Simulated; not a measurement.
# C₂H₂FNS: one molecule under many settings

How do the results and run time of C₂H₂FNS respond when the settings are drawn wide?

The runs use an electronic-structure code, Gaussian basis; the settings change from run to run.

### Step 1. The geometry

The structure was relaxed beforehand with PBE0-D4 in a triple-zeta def2 set.

7 atoms, charge 0, spin multiplicity 1.

Atoms are counted from 1 here; the program's logs count them from 0.

Bond lengths: N1–C2 1.312 Å, N1–H6 1.007 Å, N1–H7 1.007 Å, C2–C3 1.422 Å, C2–S5 1.653 Å, C3–F4 1.346 Å, C3–S5 2.128 Å. Angles: C2–N1–H6 120.2°, C2–N1–H7 120.9°, H6–N1–H7 118.9°, N1–C2–C3 136.6°, N1–C2–S5 136.1°, C3–C2–S5 87.3°, C2–C3–F4 112.1°, C2–C3–S5 50.9°, F4–C3–S5 111.8°, C2–S5–C3 41.9°.

Coordinates:

```
N    -0.3588    0.9620    0.4396
C     0.2721    0.0056   -0.1997
C     0.6859   -1.3261    0.0790
F    -0.3186   -2.2101   -0.0694
S     0.9849   -0.1675   -1.6813
H    -0.7635    0.7847    1.3445
H    -0.4408    1.8833    0.0418
```

### Step 2. B2PLYP/ANO-RCC-VTZP

Options: coordinates scaled by 1.05.

in.yaml

```yaml
crystal:
  periodic: [false, false, false]
  atoms:
    - {symbol: N, position_ang: [-0.376706, 1.010114, 0.461531]}
    - {symbol: C, position_ang: [0.285740, 0.005896, -0.209712]}
    - {symbol: C, position_ang: [0.720183, -1.392449, 0.082960]}
    - {symbol: F, position_ang: [-0.334544, -2.320585, -0.072914]}
    - {symbol: S, position_ang: [1.034124, -0.175877, -1.765324]}
    - {symbol: H, position_ang: [-0.801624, 0.823922, 1.411742]}
    - {symbol: H, position_ang: [-0.462809, 1.977474, 0.043837]}
basis:
  gaussian: {orbitals: ANO-RCC-VTZP}
hamiltonian: {xc: {name: B2PLYP}}
output: {forces: true}
```

The run is started by

```bash
$ dft run in.yaml --threads 2 --pin off --events-out ev --progress --plain --max-ram 4352MiB
```

The log of the run (excerpt; [...] marks lines left out):

```text
Functional definition: B2PLYP
  name "B2PLYP"
  cite "Grimme, J. Chem. Phys. 124, 034108 (2006) doi:10.1063/1.2148954"
  cite "Becke, Phys. Rev. A 38, 3098 (1988) doi:10.1103/PhysRevA.38.3098"
  cite "Lee, Yang & Parr, Phys. Rev. B 37, 785 (1988) doi:10.1103/PhysRevB.37.785"
[...]
1109 factors; integrals over basis functions are off by at most 1.1e-3 eV
[...]
mean field -17165.81563742 eV, -630.8320892674 hartree, gradient 6.1e-6 eV, S^2 0.000000; 0 other end points of the search recorded, 0 dependent functions left out
9 core orbitals not correlated: weight in the atoms' cores, before any rotation towards them, 1.000 or more for the frozen orbitals, at most 0.000 for the correlated occupied ones
reference -17165.81581399 eV, -630.8320957564 hartree; 14, 14 occupied and 159, 159 virtual orbitals, 1109 factors
second order -31.98666181 eV of doubles, -0.00000000 eV of singles
[...]
Total energy: -17174.45221268 eV, -631.1494775542 hartree
Relativity: scalar
Atom 0 at    -0.376706     1.010114     0.461531 Å, force     0.459431    -0.567622    -0.415716 eV/Å
Atom 1 at     0.285740     0.005896    -0.209712 Å, force    -0.322854    -0.072583    -0.352804 eV/Å
Atom 2 at     0.720183    -1.392449     0.082960 Å, force    -1.215653     0.512425    -0.365587 eV/Å
Atom 3 at    -0.334544    -2.320585    -0.072914 Å, force     1.046619     1.423845     0.080590 eV/Å
Atom 4 at     1.034124    -0.175877    -1.765324 Å, force    -1.015182     0.281915     2.128460 eV/Å
Atom 5 at    -0.801624     0.823922     1.411742 Å, force     0.836577     0.284210    -1.832461 eV/Å
Atom 6 at    -0.462809     1.977474     0.043837 Å, force     0.211062    -1.862191     0.757518 eV/Å
Dipole moment:    -0.448604     0.960919     0.325424 e Å
```

Wall time 33 s (2 threads of Arm Neoverse V1, shared host); peak memory 0.65 GiB.

Largest force 2.375 eV/Å, dipole 5.33 D.

### Step 3. B3LYP/6-31++G**

This run has the search for lower states set to off.

in.yaml

```yaml
crystal:
  periodic: [false, false, false]
  atoms:
    - {symbol: N, position_ang: [-0.358767, 0.962013, 0.439553]}
    - {symbol: C, position_ang: [0.272133, 0.005616, -0.199726]}
    - {symbol: C, position_ang: [0.685889, -1.326142, 0.079009]}
    - {symbol: F, position_ang: [-0.318613, -2.210081, -0.069442]}
    - {symbol: S, position_ang: [0.984880, -0.167502, -1.681261]}
    - {symbol: H, position_ang: [-0.763451, 0.784688, 1.344516]}
    - {symbol: H, position_ang: [-0.440770, 1.883309, 0.041750]}
basis:
  gaussian: {orbitals: "6-31++G**"}
hamiltonian: {xc: {name: B3LYP}}
scf: {lower_state_search: off}
```

Same command.

The log of the run (excerpt; [...] marks lines left out):

```text
Functional definition: B3LYP
  name "B3LYP"
  cite "Stephens, Devlin, Chabalowski & Frisch, J. Phys. Chem. 98, 11623 (1994) doi:10.1021/j100096a001"
  cite "Becke, Phys. Rev. A 38, 3098 (1988) doi:10.1103/PhysRevA.38.3098"
  cite "Lee, Yang & Parr, Phys. Rev. B 37, 785 (1988) doi:10.1103/PhysRevB.37.785"
  cite "Vosko, Wilk & Nusair, Can. J. Phys. 58, 1200 (1980) doi:10.1139/p80-159"
[...]
1116 factors; their error is unknown
[...]
mean field -17145.91091181 eV, -630.1006040931 hartree, gradient 4.0e-6 eV, S^2 0.000000; 0 other end points of the search recorded, 0 dependent functions left out
reference -17145.91119395 eV, -630.1006144615 hartree; 23, 23 occupied and 88, 88 virtual orbitals, 1116 factors
Total energy: -17145.91119395 eV, -630.1006144615 hartree
Checks for a lower state left out: stability, starts, cluster_reference, orbital_swaps, neighbouring_geometries, increment
```

It took 1.2 s on 2 threads of Arm Neoverse V1, shared host.

### Step 4. PBE/6-31G*

in.yaml: that of step 3 with these lines changed.

```diff
@@ -11,4 +11,4 @@
 basis:
-  gaussian: {orbitals: "6-31++G**"}
-hamiltonian: {xc: {name: B3LYP}}
-scf: {lower_state_search: off}
+  gaussian: {orbitals: "6-31G*"}
+hamiltonian: {xc: {name: PBE}}
+output: {forces: true}
```

Launched as before.

The log of the run (excerpt; [...] marks lines left out):

```text
Functional definition: PBE
  name "PBE"
  cite "Perdew, Burke & Ernzerhof, Phys. Rev. Lett. 77, 3865 (1996) doi:10.1103/PhysRevLett.77.3865"
  parent pbe
[...]
928 factors; their error is unknown
[...]
mean field -17133.51344222 eV, -629.6450054892 hartree, gradient 1.3e-5 eV, S^2 0.000000; 0 other end points of the search recorded, 0 dependent functions left out
[...]
reference -17133.51346755 eV, -629.6450064198 hartree; 23, 23 occupied and 60, 60 virtual orbitals, 928 factors
Total energy: -17133.51346755 eV, -629.6450064198 hartree
Atom 0 at    -0.358767     0.962013     0.439553 Å, force    -0.184609     0.373732     0.168895 eV/Å
Atom 1 at     0.272133     0.005616    -0.199726 Å, force     0.043393    -0.415692     0.251324 eV/Å
Atom 2 at     0.685889    -1.326142     0.079009 Å, force     0.503491     0.018839     0.461268 eV/Å
Atom 3 at    -0.318613    -2.210081    -0.069442 Å, force    -0.511715    -0.646486    -0.051756 eV/Å
Atom 4 at     0.984880    -0.167502    -1.681261 Å, force     0.467381     0.145425    -1.195217 eV/Å
Atom 5 at    -0.763451     0.784688     1.344516 Å, force    -0.266228    -0.053988     0.504592 eV/Å
Atom 6 at    -0.440770     1.883309     0.041750 Å, force    -0.051711     0.578171    -0.139107 eV/Å
Dipole moment:    -0.529770     0.808351     0.402634 e Å
```

Wall time 1.2 s (2 threads of Arm Neoverse V1, shared host).

Largest force 1.292 eV/Å, dipole 5.03 D.

### Step 5. revPBE0/aug-pcseg-2

This run has D3(BJ) with three-body dispersion.

in.yaml: that of step 4 with these lines changed.

```diff
@@ -11,4 +11,3 @@
 basis:
-  gaussian: {orbitals: "6-31G*"}
-hamiltonian: {xc: {name: PBE}}
-output: {forces: true}
+  gaussian: {orbitals: aug-pcseg-2}
+hamiltonian: {xc: {name: revPBE0}, dispersion: d3bjatm}
```

Same command.

The log of the run (excerpt; [...] marks lines left out):

```text
Functional definition: revPBE0
  name "revPBE0"
  cite "Zhang & Yang, Phys. Rev. Lett. 80, 890 (1998) doi:10.1103/PhysRevLett.80.890"
  cite "Adamo & Barone, J. Chem. Phys. 110, 6158 (1999) doi:10.1063/1.478522"
  cite "Perdew, Burke & Ernzerhof, Phys. Rev. Lett. 77, 3865 (1996) doi:10.1103/PhysRevLett.77.3865"
[...]
1236 factors; their error is unknown
[...]
mean field -17143.91151656 eV, -630.0271276731 hartree, gradient 6.9e-5 eV, S^2 0.000000; 0 other end points of the search recorded, 0 dependent functions left out
reference -17143.91157854 eV, -630.0271299508 hartree; 23, 23 occupied and 257, 257 virtual orbitals, 1236 factors
Total energy: -17144.24434357 eV, -630.0393588399 hartree
```

It took 7 s on 2 threads of Arm Neoverse V1, shared host; peak memory 0.55 GiB.

### Step 6. wB97M-V/cc-pVTZ-DK

in.yaml: that of step 5 with these lines changed.

```diff
@@ -11,3 +11,3 @@
 basis:
-  gaussian: {orbitals: aug-pcseg-2}
-hamiltonian: {xc: {name: revPBE0}, dispersion: d3bjatm}
+  gaussian: {orbitals: cc-pVTZ-DK}
+hamiltonian: {xc: {name: wB97M-V}}
```

Launched as before.

The log of the run (excerpt; [...] marks lines left out):

```text
Functional definition: wB97M-V
  name "wB97M-V"
  cite "Mardirossian & Head-Gordon, J. Chem. Phys. 144, 214110 (2016) doi:10.1063/1.4952647"
  cite "Becke, J. Chem. Phys. 107, 8554 (1997) doi:10.1063/1.475007"
  cite "Vydrov & Van Voorhis, J. Chem. Phys. 133, 244103 (2010) doi:10.1063/1.3521275"
  # Of w^i u^j: cxij and so on, Table III.
[...]
  gx(w, u) = 1 - cx + cx01*u + cx10*w
  gss(w, u) = css00 + css04*u^4 + css10*w + css20*w^2 + css43*w^4*u^3
  gos(w, u) = cos00 + cos10*w + (cos20 + cos21*u)*w^2 + (cos60 + cos61*u)*w^6
[...]
      + integral(e_c_pw_mod_opposite_spin*gos(b97_w_opposite, b97_u_opposite)) + vv10(b, c)
1051 factors; their error is unknown
218 factors; integrals over basis functions are off by at most 8.3e-6 eV
[...]
mean field -17179.24903904 eV, -631.3257576714 hartree, gradient 3.9e-5 eV, S^2 0.000000; 0 other end points of the search recorded, 0 dependent functions left out
reference -17179.24907472 eV, -631.3257589828 hartree; 23, 23 occupied and 159, 159 virtual orbitals, 1051 factors
Total energy: -17179.24907472 eV, -631.3257589828 hartree
Relativity: scalar
```

Wall time 11 s (2 threads of Arm Neoverse V1, shared host); peak memory 0.49 GiB.

### Step 7. revPBE0/def2-SVPD

Options: atoms shaken by 0.15 Å, a grid of angular degree 23, finite nuclei, relativity set to scalar.

in.yaml

```yaml
crystal:
  periodic: [false, false, false]
  atoms:
    - {symbol: N, position_ang: [-0.326709, 1.129864, 0.468991]}
    - {symbol: C, position_ang: [0.393993, -0.278479, -0.149071]}
    - {symbol: C, position_ang: [0.786717, -1.407261, 0.282923]}
    - {symbol: F, position_ang: [-0.480261, -2.073398, 0.130965]}
    - {symbol: S, position_ang: [1.054857, -0.144626, -1.730507]}
    - {symbol: H, position_ang: [-0.887221, 0.916764, 1.349833]}
    - {symbol: H, position_ang: [-0.484325, 1.897463, -0.023724]}
basis:
  gaussian: {orbitals: def2-SVPD, final_grid: {core_spheres: 8, valence_spheres: 7, degree: 23}, nuclear_model: gaussian}
hamiltonian: {xc: {name: revPBE0}, pseudopotentials: {relativity: scalar}}
output: {forces: true}
```

The command is unchanged.

The log of the run (excerpt; [...] marks lines left out):

```text
Functional definition: revPBE0
  name "revPBE0"
  cite "Zhang & Yang, Phys. Rev. Lett. 80, 890 (1998) doi:10.1103/PhysRevLett.80.890"
  cite "Adamo & Barone, J. Chem. Phys. 110, 6158 (1999) doi:10.1063/1.478522"
  cite "Perdew, Burke & Ernzerhof, Phys. Rev. Lett. 77, 3865 (1996) doi:10.1103/PhysRevLett.77.3865"
[...]
1101 factors; their error is unknown
[...]
mean field -17159.59376873 eV, -630.6034398104 hartree, gradient 4.2e-5 eV, S^2 0.000000; 0 other end points of the search recorded, 0 dependent functions left out
[...]
reference -17159.59381509 eV, -630.6034415143 hartree; 23, 23 occupied and 103, 103 virtual orbitals, 1101 factors
Total energy: -17159.59381509 eV, -630.6034415143 hartree
Relativity: scalar
Atom 0 at    -0.326709     1.129864     0.468991 Å, force     2.193307   -10.698302     4.342210 eV/Å
Atom 1 at     0.393993    -0.278479    -0.149071 Å, force    -2.605663    16.229879    -4.110597 eV/Å
Atom 2 at     0.786717    -1.407261     0.282923 Å, force    -0.412460    -7.933004     2.183327 eV/Å
Atom 3 at    -0.480261    -2.073398     0.130965 Å, force     1.338950    -1.114519     0.673869 eV/Å
Atom 4 at     1.054857    -0.144626    -1.730507 Å, force    -0.727638    -1.092447     2.284163 eV/Å
Atom 5 at    -0.887221     0.916764     1.349833 Å, force     1.018656     0.695476    -1.889963 eV/Å
Atom 6 at    -0.484325     1.897463    -0.023724 Å, force    -0.805152     3.912916    -3.483010 eV/Å
Dipole moment:    -0.326361     0.598719     0.127559 e Å
```

Wall time 2.1 s (2 threads of Arm Neoverse V1, shared host).

Largest force 16.944 eV/Å, dipole 3.33 D.

### Step 8. r2SCAN0/def2-TZVPP

Set apart from the defaults: coordinates scaled by 1.05, D3(BJ) with three-body dispersion.

in.yaml

```yaml
crystal:
  periodic: [false, false, false]
  atoms:
    - {symbol: N, position_ang: [-0.376706, 1.010114, 0.461531]}
    - {symbol: C, position_ang: [0.285740, 0.005896, -0.209712]}
    - {symbol: C, position_ang: [0.720183, -1.392449, 0.082960]}
    - {symbol: F, position_ang: [-0.334544, -2.320585, -0.072914]}
    - {symbol: S, position_ang: [1.034124, -0.175877, -1.765324]}
    - {symbol: H, position_ang: [-0.801624, 0.823922, 1.411742]}
    - {symbol: H, position_ang: [-0.462809, 1.977474, 0.043837]}
basis:
  gaussian: {orbitals: def2-TZVPP}
hamiltonian: {xc: {name: r2SCAN0}, dispersion: d3bjatm}
output: {forces: true}
```

Launched as before.

The log of the run (excerpt; [...] marks lines left out):

```text
Functional definition: r2SCAN0
  name "r2SCAN0"
  cite "Bursch, Neugebauer, Ehlert & Grimme, J. Chem. Phys. 156, 134105 (2022) doi:10.1063/5.0086040"
  cite "Furness, Kaplan, Ning, Perdew & Sun, J. Phys. Chem. Lett. 11, 8208 (2020) doi:10.1021/acs.jpclett.0c02405"
  cite "Furness, Kaplan, Ning, Perdew & Sun, J. Phys. Chem. Lett. 11, 9248 (2020) doi:10.1021/acs.jpclett.0c03077"
  parent r2scan
[...]
1104 factors; their error is unknown
[...]
mean field -17143.03513131 eV, -629.9949211092 hartree, gradient 6.4e-5 eV, S^2 0.000000; 0 other end points of the search recorded, 0 dependent functions left out
[...]
reference -17143.03513839 eV, -629.9949213692 hartree; 23, 23 occupied and 171, 171 virtual orbitals, 1104 factors
Total energy: -17143.08028615 eV, -629.9965805189 hartree
Atom 0 at    -0.376706     1.010114     0.461531 Å, force     0.670784    -0.862076    -0.615902 eV/Å
Atom 1 at     0.285740     0.005896    -0.209712 Å, force    -0.421321     0.108061    -0.425986 eV/Å
Atom 2 at     0.720183    -1.392449     0.082960 Å, force    -1.694128     0.370573    -0.614990 eV/Å
Atom 3 at    -0.334544    -2.320585    -0.072914 Å, force     1.540803     1.922802     0.123955 eV/Å
Atom 4 at     1.034124    -0.175877    -1.765324 Å, force    -1.268333     0.224922     2.742345 eV/Å
Atom 5 at    -0.801624     0.823922     1.411742 Å, force     0.932174     0.307301    -2.033573 eV/Å
Atom 6 at    -0.462809     1.977474     0.043837 Å, force     0.240020    -2.071584     0.824150 eV/Å
Dipole moment:    -0.488559     0.959494     0.371037 e Å
```

Run time: 7.5 s. Hardware: 2 threads of Arm Neoverse V1, shared host.

Largest force 3.030 eV/Å, dipole 5.47 D.

### Step 9. PBEsol/def2-SVPD

This run has D4 dispersion, relativity set to scalar.

in.yaml

```yaml
crystal:
  periodic: [false, false, false]
  atoms:
    - {symbol: N, position_ang: [-0.358767, 0.962013, 0.439553]}
    - {symbol: C, position_ang: [0.272133, 0.005616, -0.199726]}
    - {symbol: C, position_ang: [0.685889, -1.326142, 0.079009]}
    - {symbol: F, position_ang: [-0.318613, -2.210081, -0.069442]}
    - {symbol: S, position_ang: [0.984880, -0.167502, -1.681261]}
    - {symbol: H, position_ang: [-0.763451, 0.784688, 1.344516]}
    - {symbol: H, position_ang: [-0.440770, 1.883309, 0.041750]}
basis:
  gaussian: {orbitals: def2-SVPD}
hamiltonian: {xc: {name: PBEsol}, dispersion: d4, pseudopotentials: {relativity: scalar}}
```

The command is unchanged.

The log of the run:

```text
Functional definition: PBEsol
  name "PBEsol"
  cite "Perdew et al., Phys. Rev. Lett. 100, 136406 (2008) doi:10.1103/PhysRevLett.100.136406"
  cite "Perdew, Burke & Ernzerhof, Phys. Rev. Lett. 77, 3865 (1996) doi:10.1103/PhysRevLett.77.3865"
  parent pbesol
  exchange = pbesol_x
  correlation = pbesol_c
1096 factors; their error is unknown
mean field evaluation 1: about -17109.2593 eV, gradient 6.0e1 eV
mean field evaluation 2: about -17074.2952 eV, gradient 1.2e2 eV
mean field evaluation 4: about -17115.5810 eV, gradient 2.4e1 eV
mean field evaluation 8: about -17117.4533 eV, gradient 3.9e-1 eV
mean field evaluation 16: about -17117.3981 eV, gradient 4.0e-4 eV
mean field -17117.39808723 eV, -629.0527771164 hartree, gradient 6.5e-6 eV, S^2 0.000000; 0 other end points of the search recorded, 0 dependent functions left out
reference -17117.39813532 eV, -629.0527788837 hartree; 23, 23 occupied and 103, 103 virtual orbitals, 1096 factors
Total energy: -17117.44649406 eV, -629.0545560346 hartree
Relativity: scalar
```

It took 1.7 s on 2 threads of Arm Neoverse V1, shared host.

### Step 10. PBE/cc-pVTZ-DK

Set apart from the defaults: charge +1, multiplicity 2, atoms shaken by 0.08 Å, finite nuclei, a point charge of 2.00 e beside it.

in.yaml

```yaml
crystal:
  periodic: [false, false, false]
  atoms:
    - {symbol: N, position_ang: [-0.380334, 0.833551, 0.354249]}
    - {symbol: C, position_ang: [0.347347, 0.090679, -0.119681]}
    - {symbol: C, position_ang: [0.676160, -1.165068, 0.123732]}
    - {symbol: F, position_ang: [-0.482384, -2.222295, 0.009517]}
    - {symbol: S, position_ang: [1.084505, -0.118651, -1.702286]}
    - {symbol: H, position_ang: [-0.721126, 0.764383, 1.347331]}
    - {symbol: H, position_ang: [-0.523349, 1.646709, 0.037586]}
basis:
  gaussian: {orbitals: cc-pVTZ-DK, nuclear_model: gaussian, point_charges: [{charge: 2.00, position_ang: [4.606, -0.330, 0.067]}]}
total_charge: 1
magnetization: {spin_polarized: true, initial_magnetization: 1}
hamiltonian: {xc: {name: PBE}}
```

Same command.

The log of the run:

```text
Functional definition: PBE
  name "PBE"
  cite "Perdew, Burke & Ernzerhof, Phys. Rev. Lett. 77, 3865 (1996) doi:10.1103/PhysRevLett.77.3865"
  parent pbe
  parameter kappa = 0.804
  parameter beta = 0.06672455060314922
  exchange = pbe_x(kappa = kappa, mu = beta*pi^2/3)
  correlation = pbe_c(beta = beta)
1044 factors; their error is unknown
mean field evaluation 1: about -17116.1302 eV, gradient 9.1e1 eV
mean field evaluation 2: about -16439.6697 eV, gradient 3.5e2 eV
mean field evaluation 4: about -16980.6423 eV, gradient 1.7e2 eV
mean field evaluation 8: about -17154.5174 eV, gradient 2.2e-1 eV
mean field evaluation 16: about -17153.0560 eV, gradient 3.3e0 eV
mean field -17154.47903724 eV, -630.4154768951 hartree, gradient 4.7e-5 eV, S^2 0.756208; 2 other end points of the search recorded, 0 dependent functions left out
reference -17154.47906641 eV, -630.4154779671 hartree; 23, 22 occupied and 159, 160 virtual orbitals, 1044 factors
Total energy: -17154.47906641 eV, -630.4154779671 hartree
Relativity: scalar
```

It took 6.5 s on 2 threads of Arm Neoverse V1, shared host.

⟨S²⟩ 0.756.

### Step 11. The runs in one table

| level | charge | multiplicity | geometry | functions | energy (eV) | time |
| --- | --- | --- | --- | --- | --- | --- |
| B2PLYP/ANO-RCC-VTZP | 0 | 1 | scaled | 182 | -17174.452 | 33 s |
| B3LYP/6-31++G** | 0 | 1 | relaxed | 111 | -17145.911 | 1.2 s |
| PBE/6-31G* | 0 | 1 | relaxed | 83 | -17133.513 | 1.2 s |
| revPBE0/aug-pcseg-2 | 0 | 1 | relaxed | 280 | -17144.244 | 7 s |
| wB97M-V/cc-pVTZ-DK | 0 | 1 | relaxed | 182 | -17179.249 | 11 s |
| revPBE0/def2-SVPD | 0 | 1 | shaken | 126 | -17159.594 | 2.1 s |
| r2SCAN0/def2-TZVPP | 0 | 1 | scaled | 194 | -17143.080 | 7.5 s |
| PBEsol/def2-SVPD | 0 | 1 | relaxed | 126 | -17117.446 | 1.7 s |
| PBE/cc-pVTZ-DK | 1 | 2 | shaken, point charge | 182 | -17154.479 | 6.5 s |

### Step 12. What came out

| quantity | value |
| --- | --- |
| runs | 9 |
| quickest | B3LYP/6-31++G**, 1.2 s |
| slowest | B2PLYP/ANO-RCC-VTZP, 33 s |
| spread of total energies, same state and geometry | 61.8 eV |

**Reading.** Run time spans a factor of 28, from B3LYP/6-31++G** to B2PLYP/ANO-RCC-VTZP. The jobs differ in tasks and options as well as level. Total energies at one charge and spin differ by 62 eV between levels, so only differences within one level mean anything. Some of these runs are scalar-relativistic and others not, which shifts the totals of all-electron atoms past neon by eV; core potentials, where a basis has them, take the core out of the total altogether. At the PBE0-D4/def2-TZVP geometry and in the same state, runs without warnings or point charges leave forces up to 1.29 eV/Å (PBE/6-31G*), against 16.9 eV/Å where the atoms were moved.
